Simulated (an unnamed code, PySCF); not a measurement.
For rock-salt MgO, r²SCAN-D4 (unnamed code, plane waves, PAW) gives:

```
Property                  Result
------------------  ------------
lattice constant a       4.194 Å
cohesive energy     5.32 eV/atom
```

Question: What does CCSD(T) (local natural orbitals, GTH pseudopotentials with an all-electron correction, Gaussian basis; PySCF) give for the same quantities?

Answer: 
- lattice constant a: 4.240 Å (goes up by 1.1 %)
- cohesive energy: 5.19 eV/atom (falls by 0.13 eV/atom)

For comparison: lattice constant a 4.189 Å (measured, static lattice: zero-point anharmonic expansion removed; as tabulated in Mejia-Rodriguez and Trickey (2018), arXiv:1807.09216); cohesive energy 5.2 eV/atom (measured, static lattice: zero-point vibration energy added, our sources range from 5.19 to 5.27; as tabulated in Mejia-Rodriguez and Trickey (2018), arXiv:1807.09216).

Changes are worked out from the printed values. The CCSD(T) values are extrapolated from small k-meshes and finite bases. They are uncertain by at least 0.02 Å and by up to about 0.12 eV/atom or more, so the fall in cohesive energy may not be significant.

Unless a cell is named, each level is at its own relaxed cell (r²SCAN-D4 9.22, CCSD(T) 9.53 Å³/atom).

The unnamed code's density-functional and Hartree–Fock values are scalar-relativistic unless marked +SOC, with PAW data made under PBE.
